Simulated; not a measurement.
# BH2 (doublet): from Hartree-Fock to the top rungs at distance B1–H2 = 3.291 Å, aug-cc-pVTZ, part 2 of 2

Gaussian basis; aug-cc-pVTZ, core rule «outside noble gas», up to 1 orbitals frozen.

### Step 9. CASSCF and MRCISD+Q, 3 electrons in 3 orbitals

in.yaml reads:

```yaml
crystal:
  periodic: [false, false, false]
  atoms:
    - {symbol: B, position_ang: [0.000000, -0.150516, 0.149173]}
    - {symbol: H, position_ang: [0.000000, 1.255859, -2.826190]}
    - {symbol: H, position_ang: [0.000000, 0.358557, 1.226181]}
basis:
  gaussian: {orbitals: aug-cc-pVTZ}
magnetization: {spin_polarized: false, initial_magnetization: 1}
correlation: {method: fic_mrcisd_q, electrons: outside_noble_gas, active_space: {window: {electrons: 3, orbitals: 3}}}
```

Run with:

```console
> dft run in.yaml --threads 5 --pin off --events-out ev --progress --plain --max-ram 82944MiB --backend cuda --devices 0, --max-vram 75GiB
```

What it wrote, shortened:

```text
Functional definition: HF
  name "HF"
  cite "Fock, Z. Phys. 61, 126 (1930) doi:10.1007/BF01340294"
  parent pbe
[...]
517 factors; integrals over basis functions are off by at most 1.1e-3 eV
[...]
mean field -697.40069905 eV, -25.6290029747 hartree, gradient 1.8e-6 eV, S^2 0.750000; 4 other end points of the search recorded, 0 dependent functions left out
reference -697.40069905 eV, -25.6290029747 hartree; 4, 3 occupied and 88, 89 virtual orbitals, 517 factors
state -698.01727456 eV, -25.6516617069 hartree
contracted CI cycle   1: correlation 0.00000000 eV, 0.0000000000 hartree, residual 1.18e1 eV
contracted CI cycle   2: correlation -1.88944877 eV, -0.0694359615 hartree, residual 2.85e0 eV
contracted CI cycle   3: correlation -2.01973812 eV, -0.0742240068 hartree, residual 1.10e0 eV
contracted CI cycle   4: correlation -2.04646232 eV, -0.0752061032 hartree, residual 5.28e-1 eV
contracted CI cycle   5: correlation -2.05336357 eV, -0.0754597192 hartree, residual 3.03e-1 eV
contracted CI cycle   6: correlation -2.05534989 eV, -0.0755327154 hartree, residual 1.32e-1 eV
contracted CI cycle   7: correlation -2.05567344 eV, -0.0755446057 hartree, residual 5.02e-2 eV
contracted CI cycle   8: correlation -2.05571921 eV, -0.0755462874 hartree, residual 2.17e-2 eV
contracted CI cycle   9: correlation -2.05572781 eV, -0.0755466036 hartree, residual 8.62e-3 eV
contracted CI cycle  10: correlation -2.05572910 eV, -0.0755466511 hartree, residual 3.14e-3 eV
contracted CI cycle  11: correlation -2.05572928 eV, -0.0755466575 hartree, residual 1.13e-3 eV
contracted CI cycle  12: correlation -2.05572930 eV, -0.0755466584 hartree, residual 4.71e-4 eV
state -698.01727456 eV, -25.6516617069 hartree; corrected -700.18789392 eV, -25.7314304972 hartree
Total energy: -700.18789392 eV, -25.7314304972 hartree
```

It took 1.4 s on 1 × H100 with 5 threads of AMD EPYC 7R13, shared host; peak host memory 0.81 GiB.

From the report: 4 determinants; active occupations 1.90, 1.00, 0.10.

### Step 10. CASSCF and NEVPT2, 3 electrons in 3 orbitals

in.yaml: that of step 9 with these lines changed.

```diff
@@ -9,2 +9,2 @@
 magnetization: {spin_polarized: false, initial_magnetization: 1}
-correlation: {method: fic_mrcisd_q, electrons: outside_noble_gas, active_space: {window: {electrons: 3, orbitals: 3}}}
+correlation: {method: sc_nevpt2, electrons: outside_noble_gas, active_space: {window: {electrons: 3, orbitals: 3}}}
```

The command is unchanged.

What it wrote:

```text
Functional definition: HF
  name "HF"
  cite "Fock, Z. Phys. 61, 126 (1930) doi:10.1007/BF01340294"
  parent pbe
  exchange = exact_x
  correlation = 0
517 factors; integrals over basis functions are off by at most 1.1e-3 eV
mean field evaluation 1: about -694.5676 eV, gradient 9.8e0 eV
mean field evaluation 2: about -694.5675 eV, gradient 9.8e0 eV
mean field evaluation 4: about -697.2041 eV, gradient 3.6e0 eV
mean field evaluation 8: about -697.4001 eV, gradient 1.9e-1 eV
mean field evaluation 16: about -691.2060 eV, gradient 3.6e-2 eV
mean field evaluation 32: about -691.2031 eV, gradient 1.7e-4 eV
mean field -697.40069905 eV, -25.6290029747 hartree, gradient 1.8e-6 eV, S^2 0.750000; 4 other end points of the search recorded, 0 dependent functions left out
reference -697.40069905 eV, -25.6290029747 hartree; 4, 3 occupied and 88, 89 virtual orbitals, 517 factors
state -698.01727456 eV, -25.6516617069 hartree
state -698.01727456 eV, -25.6516617069 hartree; corrected -699.51405425 eV, -25.7066673460 hartree
Total energy: -699.51405425 eV, -25.7066673460 hartree
```

Run time: 1.1 s. Hardware: 1 × H100 with 5 threads of AMD EPYC 7R13, shared host; peak host memory 0.78 GiB.

From the report: 4 determinants; active occupations 1.90, 1.00, 0.10.

### Step 11. CASSCF and MRCISD+Q, 5 electrons in 6 orbitals

in.yaml: that of step 10 with these lines changed.

```diff
@@ -9,2 +9,2 @@
 magnetization: {spin_polarized: false, initial_magnetization: 1}
-correlation: {method: sc_nevpt2, electrons: outside_noble_gas, active_space: {window: {electrons: 3, orbitals: 3}}}
+correlation: {method: fic_mrcisd_q, electrons: outside_noble_gas, active_space: {window: {electrons: 5, orbitals: 6}, shells: [{species: B, l: s, shell: 2}, {species: B, l: p, shell: 2}, {species: H, l: s, shell: 1}]}}
```

Same command.

What it wrote, shortened:

```text
Functional definition: HF
  name "HF"
  cite "Fock, Z. Phys. 61, 126 (1930) doi:10.1007/BF01340294"
  parent pbe
[...]
1032 factors; integrals over basis functions are off by at most 1.9e-7 eV
[...]
mean field -697.40069893 eV, -25.6290029705 hartree, gradient 2.2e-6 eV, S^2 0.750000; 4 other end points of the search recorded, 0 dependent functions left out
reference -697.40069893 eV, -25.6290029705 hartree; 4, 3 occupied and 88, 89 virtual orbitals, 1032 factors
state -698.89240940 eV, -25.6838223193 hartree
contracted CI cycle   1: correlation 0.00000000 eV, 0.0000000000 hartree, residual 9.85e0 eV
contracted CI cycle   2: correlation -1.17379714 eV, -0.0431362494 hartree, residual 2.51e0 eV
contracted CI cycle   3: correlation -1.24609180 eV, -0.0457930292 hartree, residual 6.62e-1 eV
contracted CI cycle   4: correlation -1.25145692 eV, -0.0459901935 hartree, residual 1.79e-1 eV
contracted CI cycle   5: correlation -1.25182868 eV, -0.0460038553 hartree, residual 4.96e-2 eV
contracted CI cycle   6: correlation -1.25185897 eV, -0.0460049687 hartree, residual 1.56e-2 eV
contracted CI cycle   7: correlation -1.25186182 eV, -0.0460050734 hartree, residual 4.78e-3 eV
contracted CI cycle   8: correlation -1.25186209 eV, -0.0460050834 hartree, residual 1.44e-3 eV
contracted CI cycle   9: correlation -1.25186212 eV, -0.0460050843 hartree, residual 3.95e-4 eV
state -698.89240940 eV, -25.6838223193 hartree; corrected -700.17491454 eV, -25.7309535137 hartree
Total energy: -700.17491454 eV, -25.7309535137 hartree
Checks for a lower state left out: starts, orbital_swaps
```

It took 1.2 s on 1 × H100 with 5 threads of AMD EPYC 7R13, shared host; peak host memory 0.79 GiB.

From the report: 150 determinants; active occupations 1.98, 1.85, 1.00, 0.08, 0.08, 0.02.

### Step 12. CASSCF and NEVPT2, 5 electrons in 6 orbitals

in.yaml reads:

```yaml
crystal:
  periodic: [false, false, false]
  atoms:
    - {symbol: B, position_ang: [0.000000, -0.150516, 0.149173]}
    - {symbol: H, position_ang: [0.000000, 1.255859, -2.826190]}
    - {symbol: H, position_ang: [0.000000, 0.358557, 1.226181]}
basis:
  gaussian: {orbitals: aug-cc-pVTZ}
magnetization: {spin_polarized: false, initial_magnetization: 1}
correlation: {method: sc_nevpt2, electrons: outside_noble_gas, active_space: {window: {electrons: 5, orbitals: 6}, shells: [{species: B, l: s, shell: 2}, {species: B, l: p, shell: 2}, {species: H, l: s, shell: 1}]}}
```

Run with:

```console
> dft run in.yaml --threads 1 --pin off --events-out ev --progress --plain --max-ram 2764MiB --backend cpu
```

What it wrote:

```text
Functional definition: HF
  name "HF"
  cite "Fock, Z. Phys. 61, 126 (1930) doi:10.1007/BF01340294"
  parent pbe
  exchange = exact_x
  correlation = 0
1032 factors; integrals over basis functions are off by at most 1.9e-7 eV
mean field evaluation 1: about -694.5675 eV, gradient 9.8e0 eV
mean field evaluation 2: about -694.5672 eV, gradient 9.8e0 eV
mean field evaluation 4: about -697.2041 eV, gradient 3.6e0 eV
mean field evaluation 8: about -697.4001 eV, gradient 1.9e-1 eV
mean field evaluation 16: about -691.2073 eV, gradient 3.7e-2 eV
mean field evaluation 32: about -691.2031 eV, gradient 4.2e-4 eV
mean field -697.40069893 eV, -25.6290029705 hartree, gradient 2.3e-6 eV, S^2 0.750000; 4 other end points of the search recorded, 0 dependent functions left out
reference -697.40069893 eV, -25.6290029705 hartree; 4, 3 occupied and 88, 89 virtual orbitals, 1032 factors
state -698.89240940 eV, -25.6838223193 hartree
state -698.89240940 eV, -25.6838223193 hartree; corrected -699.77452823 eV, -25.7162395882 hartree
Total energy: -699.77452823 eV, -25.7162395882 hartree
Checks for a lower state left out: starts, orbital_swaps
```

It took 2.8 s on 1 thread of AMD EPYC 7R13, shared host.

From the report: 150 determinants; active occupations 1.98, 1.85, 1.00, 0.08, 0.08, 0.02.

### Step 13. Full CI

in.yaml reads:

```yaml
crystal:
  periodic: [false, false, false]
  atoms:
    - {symbol: B, position_ang: [0.000000, -0.150516, 0.149173]}
    - {symbol: H, position_ang: [0.000000, 1.255859, -2.826190]}
    - {symbol: H, position_ang: [0.000000, 0.358557, 1.226181]}
basis:
  gaussian: {orbitals: aug-cc-pVTZ}
magnetization: {spin_polarized: false, initial_magnetization: 1}
correlation: {method: fci, electrons: outside_noble_gas}
```

Run with:

```console
> dft run in.yaml --threads 5 --pin off --events-out ev --progress --plain --max-ram 82944MiB --backend cuda --devices 0, --max-vram 75GiB
```

What it wrote, shortened:

```text
Functional definition: HF
  name "HF"
  cite "Fock, Z. Phys. 61, 126 (1930) doi:10.1007/BF01340294"
  parent pbe
[...]
1032 factors; integrals over basis functions are off by at most 1.9e-7 eV
[...]
mean field -697.40069893 eV, -25.6290029705 hartree, gradient 2.2e-6 eV, S^2 0.750000; 4 other end points of the search recorded, 0 dependent functions left out
[...]
1 core orbitals not correlated: weight in the atoms' cores, before any rotation towards them, 1.000 or more for the frozen orbitals, at most 0.000 for the correlated occupied ones
reference -697.40069893 eV, -25.6290029705 hartree; 3, 2 occupied and 88, 89 virtual orbitals, 1032 factors
state -700.18813024 eV, -25.7314391818 hartree
Total energy: -700.18813024 eV, -25.7314391818 hartree
```

Wall time 24 min (1 × H100 with 5 threads of AMD EPYC 7R13, shared host); peak host memory 27 GiB.

From the report: 249,515,925 determinants, symmetry A'.

### Step 14. How many determinants matter

Natural occupations of the FCI state about the gap (report; correlated orbitals 1 to 10): 1.956, 1.852, 0.999, 0.067, 0.066, 0.021, 0.009, 0.007, 0.007, 0.007. The count of effectively unpaired electrons, Σ n²(2 − n)², is 1.12; a single determinant of this spin has 1.

### Step 15. Misses and costs

The yardstick is full CI for this spin, exact in this basis with these frozen cores. Rows without a time come out of other runs: HF, MP2 and CCSD of CCSD(T), CCSDT of CCSDT(Q), CASSCF and MRCISD of the multireference runs.

Differences are taken before rounding.

| method | energy from the lowest RHF (meV) | from FCI (meV) | time |
| --- | --- | --- | --- |
| RHF | 0.0 | +2787.4 |  |
| UHF | -214.2 | +2573.2 |  |
| RMP2 | -2039.6 | +747.9 |  |
| UMP2 | -1896.0 | +891.4 |  |
| CISD | -2632.6 | +154.8 | 8.5 s |
| RCCSD | -2713.4 | +74.1 |  |
| UCCSD | -2709.4 | +78.1 |  |
| RCCSD(T) | -2771.8 | +15.7 | 4.5 s |
| UCCSD(T) | -2768.6 | +18.8 | 21 s |
| BCCD(T) | -2771.7 | +15.8 | 9.5 s |
| RCCSDT | -2784.9 | +2.6 |  |
| UCCSDT | -2784.3 | +3.1 |  |
| RCCSDT(Q) | -2786.8 | +0.6 | 2.9 s (GPU) |
| UCCSDT(Q) | -2786.3 | +1.1 | 5.5 s (GPU) |
| CASSCF pair | -616.6 | +2170.9 |  |
| NEVPT2 pair | -2113.4 | +674.1 | 1.1 s (GPU) |
| MRCISD pair | -2672.3 | +115.1 |  |
| MRCISD+Q pair | -2787.2 | +0.2 | 1.4 s (GPU) |
| CASSCF valence | -1491.7 | +1295.7 |  |
| NEVPT2 valence | -2373.8 | +413.6 | 2.8 s |
| MRCISD valence | -2743.6 | +43.9 |  |
| MRCISD+Q valence | -2774.2 | +13.2 | 1.2 s (GPU) |
| FCI | -2787.4 | 0 | 24 min (GPU) |

Some runs used a GPU and others CPU threads alone; cost is compared among the CPU runs only.

Among the levels timed on like hardware, those that no quicker one beats, quickest first: NEVPT2 valence (2.8 s, +413.6 meV); RCCSD(T) (4.5 s, +15.7 meV).

### Step 16. Outcome

The summary covers parts 1 to 2.

| quantity | value |
| --- | --- |
| FCI below the RHF energy | -2.7874 eV |
| RMP2 from FCI | +747.9 meV |
| UMP2 from FCI | +891.4 meV |
| RCCSD from FCI | +74.1 meV |
| RCCSD(T) from FCI | +15.7 meV |
| UCCSD(T) from FCI | +18.8 meV |
| RCCSDT(Q) from FCI | +0.6 meV |
| UCCSDT(Q) from FCI | +1.1 meV |
| NEVPT2 pair from FCI | +674.1 meV |
| MRCISD+Q pair from FCI | +0.2 meV |
| NEVPT2 valence from FCI | +413.6 meV |
| levels within 1 kcal/mol (43 meV) | RCCSD(T), UCCSD(T), BCCD(T), RCCSDT, UCCSDT, RCCSDT(Q), UCCSDT(Q), MRCISD+Q pair, MRCISD+Q valence |
| T1 diagnostic | 0.015 |
| effectively unpaired electrons | 1.12 |

RCCSD(T) lands +15.7 meV from the yardstick (0.6 % of the correlation energy). One determinant dominates. Of the multireference levels listed MRCISD+Q pair comes nearest in total energy (+0.2 meV), which doesn't show that its space is the better one. These misses are within one basis, not against nature; the frozen cores of restricted and unrestricted runs differ, which can shift their rows.

For cost: RCCSD(T) gets within 15.7 meV in 4.5 s; the quickest level in the cost chart, NEVPT2 valence, takes 2.8 s and misses by 413.6 meV.
